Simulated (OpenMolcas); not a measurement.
# CH2F2 (difluoromethane): a chain of runs, part 3 of 3

OpenMolcas 26.06.

### Step 6. The energy along one coordinate at MC-PDFT[tPBE](2,2)/ANO-RCC-VDZP (DKH2) (run 5)

step5.input

```
* CH2F2 MC-PDFT
>>> EXPORT MOLCAS_PRINT=2
>>> COPY $CurrDir/step2.RasOrb $Project.RasOrb
>>> ForEach K in (1, 2, 3, 4, 5, 6, 7, 8, 9)

&gateway
  coord=$CurrDir/point$K.xyz
  basis=ANO-RCC-VDZP
  group=NoSym

&seward

&rasscf
  fileorb=$Project.RasOrb
  spin=1
  nactel=2 0 0
  inactive=12
  ras2=2
  orblisting=Nothing
  orbappear=Compact

&mcpdft
  ksdft=T:PBE
>>> EndDo
```

Command:

```sh
$ export MOLCAS_MEM=1860
$ pymolcas step5.input > step5.log
```

Output:

```text
--- Start Module: gateway ---

                                              &GATEWAY

                       available to each process: 1.9 GB of memory, 1 thread

++    Symmetry information:
      ---------------------

                    Character Table for C1

                             E
                    a        1  x, y, xy, Rz, z, xz, Ry, yz, Rx, I
--

++    Basis set information:
      ----------------------

      Basis set label: F.ANO-RCC...3S2P1D.

      Electronic valence basis set:
      ------------------
      Associated Effective Charge   9.000000 au
      Associated Actual Charge      9.000000 au
      Nuclear Model: Point charge

      Shell  nPrim  nBasis  Cartesian Spherical Contaminant
         s      14       3        X
         p       9       2        X
         d       4       1                 X

      Basis set label: C.ANO-RCC...3S2P1D.

      Electronic valence basis set:
      ------------------
      Associated Effective Charge   6.000000 au
      Associated Actual Charge      6.000000 au
      Nuclear Model: Point charge

      Shell  nPrim  nBasis  Cartesian Spherical Contaminant
         s      14       3        X
         p       9       2        X
         d       4       1                 X

      Basis set label: F.ANO-RCC...3S2P1D.

      Electronic valence basis set:
      ------------------
      Associated Effective Charge   9.000000 au
      Associated Actual Charge      9.000000 au
      Nuclear Model: Point charge

      Shell  nPrim  nBasis  Cartesian Spherical Contaminant
         s      14       3        X
         p       9       2        X
         d       4       1                 X

      Basis set label: H.ANO-RCC...2S1P.

      Electronic valence basis set:
      ------------------
      Associated Effective Charge   1.000000 au
      Associated Actual Charge      1.000000 au
      Nuclear Model: Point charge

      Shell  nPrim  nBasis  Cartesian Spherical Contaminant
         s       8       2        X
         p       4       1        X
--

++    Molecular structure info:
      -------------------------

                    ************************************************
                    **** Cartesian Coordinates / bohr, angstrom ****
                    ************************************************

     Center  Label                x              y              z                     x              y              z
        1      F1              -2.057139       0.188096       1.210445             -1.088591       0.099536       0.640540
        2      C2              -0.009810      -0.205156      -0.264675             -0.005191      -0.108564      -0.140060
        3      F3               2.031851      -0.511859       1.238602              1.075209      -0.270864       0.655440
        4      H4              -0.269664      -1.762926      -1.246274             -0.142700      -0.932900      -0.659500
        5      H5               0.283476       1.459881      -1.452935              0.150009       0.772536      -0.768860

                    ***************************************
                    *    InterNuclear Distances / bohr    *
                    ***************************************

               1 F1            2 C2            3 F3            4 H4            5 H5
    1 F1       0.000000
    2 C2       2.553857        0.000000
    3 F3       4.148562        2.553876        0.000000
    4 H4       3.610682        1.859491        3.610644        0.000000
    5 H5       3.766897        2.066477        3.766822        3.276455        0.000000

                    *******************************************
                    *    InterNuclear Distances / angstrom    *
                    *******************************************

               1 F1            2 C2            3 F3            4 H4            5 H5
    1 F1       0.000000
    2 C2       1.351443        0.000000
    3 F3       2.195324        1.351453        0.000000
    4 H4       1.910690        0.984000        1.910670        0.000000
    5 H5       1.993356        1.093533        1.993316        1.733825        0.000000

                    **************************************
                    *    Valence Bond Angles / degree    *
                    **************************************
                          Atom centers                 Phi
                      1 F1       2 C2       3 F3       108.63
                      1 F1       2 C2       4 H4       108.78
                      1 F1       2 C2       5 H5       108.77
                      3 F3       2 C2       4 H4       108.77
                      3 F3       2 C2       5 H5       108.77
                      4 H4       2 C2       5 H5       113.03
--

            Nuclear Potential Energy             78.01279961 au

--- Stop Module: gateway /rc=_RC_ALL_IS_WELL_ ---

--- Start Module: seward ---

                                              &SEWARD

                       available to each process: 1.9 GB of memory, 1 thread

[... 130 lines left out ...]
      Convergence after 10 iterations
[... 12 lines left out ...]
      conf/sym  11     Coeff  Weight
[... 14 lines left out ...]
      RASSCF energy for state  1                   -238.19093478
[... 42 lines left out ...]
      Dipole Moment (debye):
[... 105 lines left out ...]
      Wave function energy weight                0.00
[... 251 lines left out ...]
      Nuclear repulsion energy =   77.47014513
[... 89 lines left out ...]
      printout of CI-coefficients larger than  0.05 for root  1
[... 9 lines left out ...]
      *                                                    Final results                                                     *
[... 19 lines left out ...]
::    RASSCF root number  1 Total energy:   -238.20120688
[... 79 lines left out ...]
      Spin density orbitals for root   1 are written to the SPDORB.1 file
[... 117 lines left out ...]
      Total MCPDFT energy for state   1                                  -239.02234370
[... 268 lines left out ...]
      Convergence after  9 iterations
[... 12 lines left out ...]
      conf/sym  11     Coeff  Weight
[... 14 lines left out ...]
      RASSCF energy for state  1                   -238.19607323
[... 42 lines left out ...]
      Dipole Moment (debye):
[... 105 lines left out ...]
      Wave function energy weight                0.00
[... 251 lines left out ...]
      Nuclear repulsion energy =   76.38542365
[... 89 lines left out ...]
      printout of CI-coefficients larger than  0.05 for root  1
[... 9 lines left out ...]
      *                                                    Final results                                                     *
[... 19 lines left out ...]
::    RASSCF root number  1 Total energy:   -238.17500609
[... 79 lines left out ...]
      Spin density orbitals for root   1 are written to the SPDORB.1 file
[... 117 lines left out ...]
      Total MCPDFT energy for state   1                                  -238.99649291
[... 268 lines left out ...]
      Convergence after  9 iterations
[... 12 lines left out ...]
      conf/sym  11     Coeff  Weight
[... 14 lines left out ...]
      RASSCF energy for state  1                   -238.14001539
[... 42 lines left out ...]
      Dipole Moment (debye):
[... 105 lines left out ...]
      Wave function energy weight                0.00
[... 248 lines left out ...]
      Nuclear repulsion energy =   75.04170719
[... 89 lines left out ...]
      printout of CI-coefficients larger than  0.05 for root  1
[... 9 lines left out ...]
      *                                                    Final results                                                     *
[... 19 lines left out ...]
::    RASSCF root number  1 Total energy:   -238.10057415
[... 79 lines left out ...]
      Spin density orbitals for root   1 are written to the SPDORB.1 file
[... 117 lines left out ...]
      Total MCPDFT energy for state   1                                  -238.91941640
[... 265 lines left out ...]
      Convergence after  9 iterations
[... 12 lines left out ...]
      conf/sym  11     Coeff  Weight
[... 14 lines left out ...]
      RASSCF energy for state  1                   -238.06817080
[... 42 lines left out ...]
      Dipole Moment (debye):
[... 105 lines left out ...]
      Wave function energy weight                0.00
[... 248 lines left out ...]
      Nuclear repulsion energy =   73.74301514
[... 89 lines left out ...]
      printout of CI-coefficients larger than  0.05 for root  1
[... 9 lines left out ...]
      *                                                    Final results                                                     *
[... 19 lines left out ...]
::    RASSCF root number  1 Total energy:   -238.04737405
[... 79 lines left out ...]
      Spin density orbitals for root   1 are written to the SPDORB.1 file
[... 117 lines left out ...]
      Total MCPDFT energy for state   1                                  -238.85530011
[... 267 lines left out ...]
      Convergence after  7 iterations
[... 12 lines left out ...]
      conf/sym  11     Coeff  Weight
[... 14 lines left out ...]
      RASSCF energy for state  1                   -238.03914153
[... 42 lines left out ...]
      Dipole Moment (debye):
[... 11 lines left out ...]
      LoProp population analysis for root number:  1
      -----------------------------------------------

++    LoProp analysis:
      ----------------

++    Static properties:
      ------------------

      LoProp Charges per center

                   F1       C2       F3       H4       H5
      Nuclear      9.0000   6.0000   9.0000   1.0000   1.0000
      Electronic  -9.3030  -5.5099  -9.3031  -1.0014  -0.8826

      Total       -0.3030   0.4901  -0.3031  -0.0014   0.1174
--

      Natural Bond Order analysis for root number:  1

++    Natural Bond Order analysis
      ---------------------------
      Based on LoProp computed density
      -------------------------------------------------------------------------------------
      Atom A       Atom B       Bond Order
      -------------------------------------------------------------------------------------
      NBO located      1.000 non-bonded electrons on atom F1
      NBO located      0.982 non-bonded electrons on atom F1
      NBO located      0.997 non-bonded electrons on atom C2
      NBO located      1.000 non-bonded electrons on atom F3
      NBO located      0.973 non-bonded electrons on atom F3
      The remaining    8.776 electrons are to be considered as diffuse
--

--

      Average orbitals are written to the RASORB file
      Natural orbitals for root   1 are written to the RASORB.1 file
      Spin density orbitals for root   1 are written to the SPDORB.1 file

--- Stop Module: rasscf /rc=_RC_ALL_IS_WELL_ ---
--- Module rasscf spent 1 second ---

--- Start Module: mcpdft ---

                                              &MCPDFT

                       available to each process: 1.9 GB of memory, 1 thread

 ###############################################################################
 ###    WARNING: Deprecation warning: KSDF should be replaced                ###
 ###    with FUNC keyword                                                    ###
 ###############################################################################

++    Wave function specifications:
      -----------------------------

      Number of closed shell electrons          24
      Number of electrons in active shells       2
      Max number of holes in RAS1 space          0
      Max nr of electrons in RAS3 space          0
      Number of inactive orbitals               12
      Number of active orbitals                  2
      Number of secondary orbitals              38
      Spin quantum number                      0.0
      State symmetry                             1
      Number of CSFs                             3
      Number of RASSCF root(s) available         1
--

++    Orbital specifications:
      -----------------------

      Symmetry species                           1
                                                 a
      Frozen orbitals                            0
      Inactive orbitals                         12
      Active orbitals                            2
      RAS1 orbitals                              0
      RAS2 orbitals                              2
      RAS3 orbitals                              0
      Secondary orbitals                        38
      Deleted orbitals                           0
      Number of basis functions                 52
--

++    MCPDFT specifications:
      ----------------------

      Cholesky decomposition                     Off
      Type of calculation                        MC-PDFT
      On-Top Functional                          T:PBE
      Exchange scaling factor                    1.00
      Correlation scaling factor                 1.00
      Wave function energy weight                0.00
--

      Numerical integration parameters
      --------------------------------
      Radial quadrature type:                         MHL
      Size of radial grid:                            75
      Lebedev angular grid:                           29
      Angular grid pruned with the crowding factor:  3.00E+00
                                 and fading factor:  6.00E+00
      Screening threshold for integral computation:   1.00E-11
      Radial quadrature accuracy:                     1.00E-25
      Maximum batch size:                             128
      AO values are stored on disk

++    DFT functional specifications:
      ------------------------------
      Using Libxc version: 6.2.2
      Please cite the following reference:
      S. Lehtola, C. Steigemann, M. J.T. Oliveira, and M. A.L. Marques.,  SoftwareX 7, 1–5 (2018) doi:10.1016/j.softx.2017.11.002

      * Perdew, Burke & Ernzerhof
        - J. P. Perdew, K. Burke, and M. Ernzerhof.,  Phys. Rev. Lett. 77, 3865 (1996) doi:10.1103/PhysRevLett.77.3865
        - J. P. Perdew, K. Burke, and M. Ernzerhof.,  Phys. Rev. Lett. 78, 1396 (1997) doi:10.1103/PhysRevLett.78.1396
      * Perdew, Burke & Ernzerhof
        - J. P. Perdew, K. Burke, and M. Ernzerhof.,  Phys. Rev. Lett. 77, 3865 (1996) doi:10.1103/PhysRevLett.77.3865
        - J. P. Perdew, K. Burke, and M. Ernzerhof.,  Phys. Rev. Lett. 78, 1396 (1997) doi:10.1103/PhysRevLett.78.1396
--
   File JOBOLD not found -- use JOBIPH.
      The MO-coefficients are taken from the file:
      JOBIPH
 Reference MC-SCF energies taken from JOBIPH

++    MC-PDFT RESULTS, STATE 0001
      ---------------------------

      MCSCF reference energy                                             -238.03914153

      Integrated total density:                                                 26.000
      Integrated alpha density before functional transformation:                13.000
      Integrated  beta density before functional transformation:                13.000
      Integrated alpha density  after functional transformation:                13.968
      Integrated  beta density  after functional transformation:                12.032
      Integrated alpha tau     before functional transformation:                 0.000
      Integrated  beta tau     before functional transformation:                 0.000
      Integrated alpha tau      after functional transformation:                 0.000
      Integrated  beta tau      after functional transformation:                 0.000
      NOTE:
      Densities after transformation are intermediate quantities
      and should not be interpreted as real spin densities

      Exchange energy scaling factor                                          1.000000
      Correlation energy scaling factor                                       1.000000

      Integrated alpha exchange energy                                      -13.398953
      Integrated beta  exchange energy                                      -12.563723
      Integrated  correlation   energy                                       -0.846079

      Nuclear Repulsion energy                                             73.02564378
      CASSCF contribution energy                                         -212.03561279
      On-top energy                                                       -26.80875476

      Total MCPDFT energy for state   1                                  -238.84436755
--

::    MCPDFT root number  1 Total energy:   -238.84436755

--- Stop Module: mcpdft /rc=_RC_ALL_IS_WELL_ ---

>>> END FOREACH

.##################.
.# Happy landing! #.
.##################.

    Timing: Wall=43.82 User=36.00 System=7.51
```

Wall time 44 s (1 thread of Arm Neoverse V1, shared host); peak memory 0.39 GiB.

The scan, from its lowest point:

```tsv
H4–C2 (Å)	energy (kJ/mol)
0.984	26.7
1.093	0.0
1.203	13.1
1.367	67.9
1.585	160.7
1.859	270.2
2.187	368.4
2.624	438.6
3.280	467.3
```

### Step 7. What came out

The summary covers parts 1 to 3.

| quantity | value |
| --- | --- |
| run 1, HF/ANO-RCC-MB: total energy | -237.95297 Eh |
| run 1, HF/ANO-RCC-MB: dipole moment | 2.29 D |
| run 1, HF/ANO-RCC-MB: HOMO energy | -15.47 eV |
| run 1, HF/ANO-RCC-MB: LUMO energy | 10.02 eV |
| run 1, HF/ANO-RCC-MB: HOMO–LUMO gap | 25.49 eV |
| run 2, CASSCF(2,2)/ANO-RCC-VDZP: total energy | -238.20121 Eh |
| run 2, CASSCF(2,2)/ANO-RCC-VDZP: dipole moment (CASSCF density) | 2.35 D |
| run 3, CASPT2(2,2)/ANO-RCC-VDZP: lowest energy of the scan | -238.70725 Eh |
| run 4, SC-NEVPT2(2,2)/ANO-RCC-VDZP: lowest energy of the scan | -238.70342 Eh |
| run 5, MC-PDFT[tPBE](2,2)/ANO-RCC-VDZP: lowest energy of the scan | -239.02234 Eh |
